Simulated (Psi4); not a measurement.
**MP2/cc-pVDZ (density fitting, density fitting for correlation, sweep point 1) run of H2O2 (hydrogen peroxide)**

What is the vertical singlet–triplet gap of H2O2 (hydrogen peroxide) at MP2/cc-pVDZ (density fitting, density fitting for correlation, sweep point 1)? Input form: a Python script.

Program for the calculation: Psi4 1.11.

**What is known from experiment.**

Hydrogen peroxide is a twisted chain in which a single O–O bond joins two hydroxyl groups turned out of a common plane. In the gas the O–O bond is 1.4518 ± 0.0006 Å long and the O–H bond 0.962 ± 0.001 Å, with an H–O–O angle of 100.0 ± 0.1° and a dihedral angle of 113.7 ± 0.2° [2]. These are equilibrium parameters, fitted to the rotational constants of HOOH, HOOD and DOOD after coupled-cluster corrections for vibration [2]. They can be compared directly with a computed minimum, though they are not wholly independent of theory.

The measured rotational constants describe the vibrating molecule. For the ground state of HOOH, A, B and C are 301730.35, 26168.41 and 25158.11 MHz, and for DOOD 165084.51, 23328.73 and 22018.50 MHz, all quoted from earlier work [2]. Vibrational averaging places them below the constants of the static equilibrium structure, so a calculation at the minimum should give larger ones.

The two hydroxyl groups can also tunnel through the trans barrier between mirror-image forms, which splits the ground state. In HOOD, studied by submillimetre and far-infrared spectroscopy in a flowing gas of mixed isotopologues at room temperature, the splitting is 173461.54 ± 0.02 MHz [2], or roughly 6 cm⁻¹. The fit includes interaction between the two sublevels and gives each its own constants: A, B and C are 212836.71, 24848.38 and 23397.99 MHz in the lower, and 212665.34, 24812.97 and 23447.92 MHz in the upper, with fit uncertainties below 0.1 MHz [2]. A static calculation has no such splitting; it appears only when the torsional motion is solved on the potential. It also depends strongly on isotope, and in HOOH is roughly twice as large.

The infrared bands belong to H₂O₂ in ices and are doubtful as frequencies of the free molecule. After electron-irradiated water ice had been warmed to 170 K and most of the water had sublimed, the residue showed the asymmetric bend at 1389 cm⁻¹, the symmetric bend at 1454 cm⁻¹ and their combination at 2848 cm⁻¹ [3]. In the crystalline water ice at 12 K the combination band lay at 2851 ± 2 cm⁻¹ and was about 45 cm⁻¹ wide [3]. Hydrogen bonding stiffens the bends, the asymmetric one most, and so puts them well above their gas-phase positions. H₂¹⁸O₂, formed at 10 K in an ice grown from acetylene, ¹⁸O₂ and hydrogen atoms, absorbed at 832 and 1384 cm⁻¹ in reflection–absorption spectra [1]; the lower band is probably the O–O stretch.

Sources

[1] "Formation of complex molecules in translucent clouds: Acetaldehyde, vinyl alcohol, ketene, and ethanol via nonenergetic processing of C2H2 ice" (2020, arXiv:2002.06971)
[2] "Accidental Interaction in the Torsional Spectrum of Singly Deuterated Hydrogen Peroxide HOOD" (2021, arXiv:2105.09186)
[3] "Formation of Hydrogen, Oxygen, and Hydrogen Peroxide in Electron Irradiated Crystalline Water Ice" (2005, arXiv:astro-ph/0511548)

The runs below aren't set against these values.

### 1 The molecule

The species is H2O2 (4 atoms), meant as a singlet with charge 0. As SMILES, `OO`. The shape is that of a PBE0-D4/def2-TZVP optimisation.

Bond lengths: O1–O2 1.426 Å, O1–H3 0.965 Å, O2–H4 0.965 Å. Angles: O1–O2–H4 101.1°, O2–O1–H3 101.1°.

### 2 The energy at MP2/cc-pVDZ (density fitting, density fitting for correlation, sweep point 1)

Input file job.py:

```python
import psi4

psi4.set_memory(1600000000)
psi4.set_num_threads(1)
psi4.set_output_file('psi4.out', False)

geom = psi4.geometry("""
0 1
O     -0.486800    -0.581100     0.030600
O      0.048300     0.728400     0.206900
H      0.186400    -1.117000     0.467400
H      0.252100     0.969800    -0.704900
symmetry c1
""")

options = {'basis': 'cc-pVDZ', 'puream': True, 'scf_type': 'df', 'num_frozen_docc': 2}
psi4.set_options(options)

e = psi4.energy('mp2')
print(f'total energy {e:.8f} hartree = {e * 27.211386:.5f} eV')
```

On the command line:

```bash
python job.py
```

psi4.out:

```text
Psi4 1.11 release

   => Loading Basis Set <=

    Name: CC-PVDZ
    Role: ORBITAL
    Keyword: BASIS

         ---------------------------------------------------------
                                   SCF
                              RHF Reference
                        1 Threads,   1525 MiB Core
         ---------------------------------------------------------

  ==> Geometry <==

    Molecular point group: c1
    Full point group: C1

    Geometry (in Angstrom), charge = 0, multiplicity = 1:

       Center              X                  Y                   Z               Mass
    ------------   -----------------  -----------------  -----------------  -----------------
         O           -0.293541768720    -0.646021863298    -0.074072360157    15.994914619570
         O            0.241558231280     0.663478136702     0.102227639843    15.994914619570
         H            0.379658231280    -1.181921863298     0.362727639843     1.007825032230
         H            0.445358231280     0.904878136702    -0.809572360157     1.007825032230

  Running in c1 symmetry.

  Rotational constants: A =     10.20079  B =      0.91052  C =      0.88068 [cm^-1]
  Rotational constants: A = 305812.07922  B =  27296.64642  C =  26402.17796 [MHz]
  Nuclear repulsion =   37.283118773714371

  Charge       = 0
  Multiplicity = 1
  Electrons    = 18
  Nalpha       = 9
  Nbeta        = 9

  ==> Algorithm <==

  SCF Algorithm Type is DF.
  DIIS enabled.
  MOM disabled.
  Fractional occupation disabled.
  Guess Type is SAD.
  Energy threshold   = 1.00e-08
  Density threshold  = 1.00e-08
  Integral threshold = 1.00e-12

  ==> Primary Basis <==

  Basis Set: CC-PVDZ
    Blend: CC-PVDZ
    Number of shells: 18
    Number of basis functions: 38
    Number of Cartesian functions: 40
    Spherical Harmonics?: true
    Max angular momentum: 2

   => Loading Basis Set <=

    Name: (CC-PVDZ AUX)
    Role: JKFIT
    Keyword: DF_BASIS_SCF

  ==> Integral Setup <==

  DFHelper Memory: AOs need 0.002 GiB; user supplied 1.118 GiB.
  SCF_SUBTYPE=INCORE selected. In-core MEM_DF algorithm will be used.
  Using in-core AOs.

  ==> MemDFJK: Density-Fitted J/K Matrices <==

    J tasked:                   Yes
    K tasked:                   Yes
    wK tasked:                   No
    Memory [MiB]:              1144
    Algorithm:                 Core
    Schwarz Cutoff:           1E-12
    Mask sparsity (%):       0.0000
    Fitting Condition:        1E-10

   => Auxiliary Basis Set <=

  Basis Set: (CC-PVDZ AUX)
    Blend: CC-PVDZ-JKFIT
    Number of shells: 66
    Number of basis functions: 186
    Number of Cartesian functions: 212
    Spherical Harmonics?: true
    Max angular momentum: 3

  Minimum eigenvalue in the overlap matrix is 2.4037071037E-02.
  Reciprocal condition number of the overlap matrix is 6.5573621716E-03.
    Using symmetric orthogonalization.

  ==> Pre-Iterations <==

  SCF Guess: Superposition of Atomic Densities via on-the-fly atomic UHF (no occupation information).

   -------------------------
    Irrep   Nso     Nmo
   -------------------------
     A         38      38
   -------------------------
    Total      38      38
   -------------------------

  ==> Iterations <==

                           Total Energy        Delta E     RMS |[F,P]|

   @DF-RHF iter SAD:  -150.00800265737220   -1.50008e+02   0.00000e+00
   @DF-RHF iter   1:  -150.74114210550150   -7.33139e-01   8.01599e-03 DIIS/ADIIS
   @DF-RHF iter   2:  -150.78148573636088   -4.03436e-02   2.56453e-03 DIIS/ADIIS
   @DF-RHF iter   3:  -150.78495218692046   -3.46645e-03   6.71226e-04 DIIS/ADIIS
   @DF-RHF iter   4:  -150.78533747176510   -3.85285e-04   1.88638e-04 DIIS/ADIIS
   @DF-RHF iter   5:  -150.78537469604768   -3.72243e-05   3.31021e-05 DIIS
   @DF-RHF iter   6:  -150.78537683585486   -2.13981e-06   8.58319e-06 DIIS
   @DF-RHF iter   7:  -150.78537704898957   -2.13135e-07   3.81205e-06 DIIS
   @DF-RHF iter   8:  -150.78537710340592   -5.44163e-08   1.24127e-06 DIIS
   @DF-RHF iter   9:  -150.78537710909555   -5.68963e-09   2.47208e-07 DIIS
   @DF-RHF iter  10:  -150.78537710925519   -1.59645e-10   4.29938e-08 DIIS
   @DF-RHF iter  11:  -150.78537710925795   -2.75691e-12   2.03845e-08 DIIS
   @DF-RHF iter  12:  -150.78537710925829   -3.41061e-13   5.91103e-09 DIIS
  Energy and wave function converged.

  ==> Post-Iterations <==

    Orbital Energies [Eh]
    ---------------------

    Doubly Occupied:

       1A    -20.621319     2A    -20.621009     3A     -1.479653
       4A     -1.203221     5A     -0.710989     6A     -0.704348
       7A     -0.605431     8A     -0.506010     9A     -0.472793

    Virtual:

      10A      0.188191    11A      0.195338    12A      0.322423
      13A      0.820627    14A      0.823746    15A      1.119989
      16A      1.144319    17A      1.154851    18A      1.214398
      19A      1.281780    20A      1.335434    21A      1.468257
      22A      1.508517    23A      1.648695    24A      1.674536
      25A      1.954596    26A      2.008492    27A      2.435753
      28A      2.435832    29A      2.740851    30A      2.789350
      31A      2.873258    32A      3.238928    33A      3.296651
      34A      3.476532    35A      3.565257    36A      3.902450
      37A      3.945064    38A      4.254688

    Final Occupation by Irrep:
              A
    DOCC [     9 ]
    NA   [     9 ]
    NB   [     9 ]

  @DF-RHF Final Energy:  -150.78537710925829

   => Energetics <=

    Nuclear Repulsion Energy =             37.2831187737143708
    One-Electron Energy =                -282.2874463035159351
    Two-Electron Energy =                  94.2189504205432655
    Total Energy =                       -150.7853771092583202

Computation Completed

Properties will be evaluated at   0.000000,   0.000000,   0.000000 [a0]

Properties computed using the SCF density matrix

 Multipole Moments:

 ------------------------------------------------------------------------------------
     Multipole            Electronic (a.u.)      Nuclear  (a.u.)        Total (a.u.)
 ------------------------------------------------------------------------------------

 L = 1.  Multiply by 2.5417464519 to convert [e a0] to [Debye]
 Dipole X            :         -0.1218726            0.7731780            0.6513053
 Dipole Y            :          0.0409484           -0.2596362           -0.2186878
 Dipole Z            :          0.0660237           -0.4187680           -0.3527443
 Magnitude           :                                                    0.7723027

 ------------------------------------------------------------------------------------

	total time  =          1 seconds =       0.02 minutes

  //>>>>>>>>>>>>>>>>>>>>>>>>>>>>>>>>>>>//
  //               DFMP2               //
  //<<<<<<<<<<<<<<<<<<<<<<<<<<<<<<<<<<<//

   => Loading Basis Set <=

    Name: (CC-PVDZ AUX)
    Role: RIFIT
    Keyword: DF_BASIS_MP2

	 --------------------------------------------------------
	                          DF-MP2
	      2nd-Order Density-Fitted Moller-Plesset Theory
	              RMP2 Wavefunction,   1 Threads

	 --------------------------------------------------------

   => Auxiliary Basis Set <=

  Basis Set: (CC-PVDZ AUX)
    Blend: CC-PVDZ-RI
    Number of shells: 48
    Number of basis functions: 140
    Number of Cartesian functions: 162
    Spherical Harmonics?: true
    Max angular momentum: 3

	 --------------------------------------------------------
	                 NBF =    38, NAUX =   140
	 --------------------------------------------------------
	   CLASS    FOCC     OCC    AOCC    AVIR     VIR    FVIR
	   PAIRS       2       9       7      29      29       0
	 --------------------------------------------------------

	-----------------------------------------------------------
	 ==================> DF-MP2 Energies <====================
	-----------------------------------------------------------
	 Reference Energy          =    -150.7853771092582917 [Eh]
	 Singles Energy            =      -0.0000000000000000 [Eh]
	 Same-Spin Energy          =      -0.0983204557612114 [Eh]
	 Opposite-Spin Energy      =      -0.2861305471248123 [Eh]
	 Correlation Energy        =      -0.3844510028860237 [Eh]
	 Total Energy              =    -151.1698281121443017 [Eh]
	-----------------------------------------------------------
	 ================> DF-SCS-MP2 Energies <==================
	-----------------------------------------------------------
	 SCS Same-Spin Scale       =       0.3333333333333333 [-]
	 SCS Opposite-Spin Scale   =       1.2000000000000000 [-]
	 SCS Same-Spin Energy      =      -0.0327734852537371 [Eh]
	 SCS Opposite-Spin Energy  =      -0.3433566565497748 [Eh]
	 SCS Correlation Energy    =      -0.3761301418035120 [Eh]
	 SCS Total Energy          =    -151.1615072510618063 [Eh]
	-----------------------------------------------------------

	total time  =          0 seconds =       0.00 minutes
```

On the terminal:

```text
total energy -151.16982811 hartree = -4113.54054 eV
```

It took 2.1 s on 1 thread of AMD EPYC 7R43 (Zen 3), shared host; peak memory 0.18 GiB.

(Part 1 of 2 ends here.)
